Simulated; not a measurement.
# The cluster Na3S+: reading failed and doubtful runs

3 inputs were typed for the cluster Na3S+. Each is run as it stands; the log then has to tell whether the result can be used.

Program: an electronic-structure code, Gaussian basis. Level of theory: the settings change from run to run. These are calculated values, not measurements.

1 further run of the same task is left out (set aside as unsound or not needed). Runs told in other sessions of the task aren't counted.

## Step 1: The geometry

An earlier PBE0-D4 in a triple-zeta def2 set relaxation fixed the geometry.

4 atoms, charge 1, spin multiplicity 1.

Atoms are counted from 1 here; the program's logs count them from 0.

Bond lengths: Na1–S4 2.485 Å, Na2–S4 2.486 Å, Na3–S4 2.486 Å. Angles: Na1–S4–Na2 120.0°, Na1–S4–Na3 119.9°, Na2–S4–Na3 120.1°.

## Step 2: Attempt 1

The input, in.yaml:

```yaml
crystal:
  periodic: [false, false, false]
  atoms:
    - {symbol: Na, position_ang: [2.258044, 0.643842, -0.812555]}
    - {symbol: Na, position_ang: [-1.307238, -1.735086, -1.208845]}
    - {symbol: Na, position_ang: [-0.948661, 1.089133, 2.023198]}
    - {symbol: S, position_ang: [-0.002135, 0.002111, -0.001788]}
basis:
  gaussian: {orbitals: def2-mTZVPP, fitting: {mean_field: cc-pVTZ-jkfit}}
total_charge: 1
hamiltonian: {xc: {name: BHLYP}, dispersion: d3bj}
scf: {lower_state_search: off}
```

Command:

```sh
$ dft run in.yaml --threads 4 --pin off --events-out ev --progress --plain --max-ram 3916MiB
```

What it wrote:

```text
Functional definition: BHLYP
  name "BHLYP"
  cite "Becke, J. Chem. Phys. 98, 1372 (1993) doi:10.1063/1.464304"
  cite "Becke, Phys. Rev. A 38, 3098 (1988) doi:10.1103/PhysRevA.38.3098"
  cite "Lee, Yang & Parr, Phys. Rev. B 37, 785 (1988) doi:10.1103/PhysRevB.37.785"
  parameter a = 0.5
  exchange = (1 - a)*b88_x + a*exact_x
  correlation = lyp_c
these checks for a lower state are left out or cut short: stability, starts, cluster_reference, orbital_swaps, neighbouring_geometries, increment
Error: <dir> the basis set cc-pVTZ-JKFIT has no functions for Na
```

Run time: 0.05 s. Hardware: 4 threads of AMD EPYC 9R45, shared host.

**Diagnosis.** The program refused the input. The fitting set named has no entry for an element of this molecule. Cure: leave the fitting key out, or name a set that covers all elements and suits the basis.

## Step 3: Attempt 2

The input, in.yaml:

```yaml
crystal:
  periodic: [false, false, false]
  atoms:
    - {symbol: Na, position_ang: [2.258044, 0.643842, -0.812555]}
    - {symbol: Na, position_ang: [-1.307238, -1.735086, -1.208845]}
    - {symbol: Na, position_ang: [-0.948661, 1.089133, 2.023198]}
    - {symbol: S, position_ang: [-0.002135, 0.002111, -0.001788]}
basis:
  gaussian: {orbitals: x2c-TZVPPall, nuclear_model: gaussian}
total_charge: 1
magnetization: {spin_polarized: true, initial_magnetization: 6}
hamiltonian: {xc: {name: PBE0}, pseudopotentials: {relativity: scalar}}
scf: {lower_state_search: off}
```

Same command.

What it wrote:

```text
Functional definition: PBE0
  name "PBE0"
  cite "Adamo & Barone, J. Chem. Phys. 110, 6158 (1999) doi:10.1063/1.478522"
  cite "Perdew, Burke & Ernzerhof, Phys. Rev. Lett. 77, 3865 (1996) doi:10.1103/PhysRevLett.77.3865"
  parent pbe
  parameter a = 0.25
  parameter kappa = 0.804
  parameter beta = 0.06672455060314922
  exchange = (1 - a)*pbe_x(kappa = kappa, mu = beta*pi^2/3) + a*exact_x
  correlation = pbe_c(beta = beta)
these checks for a lower state are left out or cut short: stability, starts, cluster_reference, orbital_swaps, neighbouring_geometries, increment
1162 factors; their error is unknown
mean field evaluation 1: about -24097.3910 eV, gradient 1.6e1 eV
mean field evaluation 2: about -24097.9214 eV, gradient 1.8e1 eV
mean field evaluation 4: about -24100.1047 eV, gradient 6.9e-1 eV
mean field evaluation 8: about -24100.1390 eV, gradient 6.7e-2 eV
mean field evaluation 16: about -24100.2729 eV, gradient 4.5e-4 eV
mean field -24100.27288162 eV, -885.6686926479 hartree, gradient 7.2e-6 eV, S^2 12.000352; 0 other end points of the search recorded, 0 dependent functions left out
reference -24100.27291893 eV, -885.6686940188 hartree; 27, 21 occupied and 111, 117 virtual orbitals, 1162 factors
Total energy: -24100.27291893 eV, -885.6686940188 hartree
Relativity: scalar
Checks for a lower state left out: stability, starts, cluster_reference, orbital_swaps, neighbouring_geometries, increment
```

It took 0.9 s on 4 threads of AMD EPYC 9R45, shared host.

Diagnosis: It ended without an error, which proves nothing about the input. The spin is set far too high for this molecule. It asks for 6 unpaired electrons; the ground state has 0. Its energy belongs to an excited spin state, not the ground state. To mend it, set initial_magnetization back to that of the ground state.

## Step 4: Attempt 3

The input, in.yaml:

```yaml
crystal:
  periodic: [false, false, false]
  atoms:
    - {symbol: Na, position_ang: [2.258044, 0.643842, -0.812555]}
    - {symbol: Na, position_ang: [-1.307238, -1.735086, -1.208845]}
    - {symbol: Na, position_ang: [-0.948661, 1.089133, 2.023198]}
    - {symbol: S, position_ang: [-0.002135, 0.002111, -0.001788]}
basis:
  gaussian: {orbitals: cc-pVTZ, final_grid: {core_spheres: 8, valence_spheres: 7, degree: 23}}
total_charge: 1
hamiltonian: {xc: {name: HF}}
correlation: {active_space: {window: {electrons: 6, orbitals: 2}}}
scf: {omitted_lower_state_checks: [starts]}
output: {forces: true}
```

Launched as before.

What it wrote:

```text
Functional definition: HF
  name "HF"
  cite "Fock, Z. Phys. 61, 126 (1930) doi:10.1007/BF01340294"
  parent pbe
  exchange = exact_x
  correlation = 0
these checks for a lower state are left out or cut short: starts
777 factors; integrals over basis functions are off by at most 6.1e-4 eV
mean field evaluation 1: about -24024.0838 eV, gradient 4.4e1 eV
mean field evaluation 2: about -24024.1675 eV, gradient 4.3e1 eV
mean field evaluation 4: about -24030.3390 eV, gradient 1.3e0 eV
mean field evaluation 8: about -24030.4228 eV, gradient 2.4e-1 eV
mean field -24030.42370056 eV, -883.1017825895 hartree, gradient 1.8e-6 eV, S^2 0.000000; 0 other end points of the search recorded, 0 dependent functions left out
reference -24030.42370056 eV, -883.1017825895 hartree; 24, 24 occupied and 112, 112 virtual orbitals, 777 factors
Error: 6 electrons in 2 orbitals form no window around the highest filled level of the reference
```

Wall time 0.3 s (4 threads of AMD EPYC 9R45, shared host).

What is wrong: It ended in an error. The active space doesn't fit the electrons. To mend it, choose a window whose electrons and orbitals fit the reference.

## Step 5: How the tries ended

| attempt | level | ended | cause | time |
| --- | --- | --- | --- | --- |
| 1 | BHLYP/def2-mTZVPP | refused | the fitting set named has no entry for an element of this molecule | 0.05 s |
| 2 | PBE0/x2c-TZVPPall | converged | the spin is set far too high for this molecule | 0.9 s |
| 3 | HF/cc-pVTZ | stopped by an error | the active space doesn't fit the electrons | 0.3 s |

1 refused, 1 converged, 1 stopped by an error. A refusal costs next to no computing time. The dangerous case is the input that converges on a wrong geometry, charge, spin, basis or grid: often only a look at the input shows it.
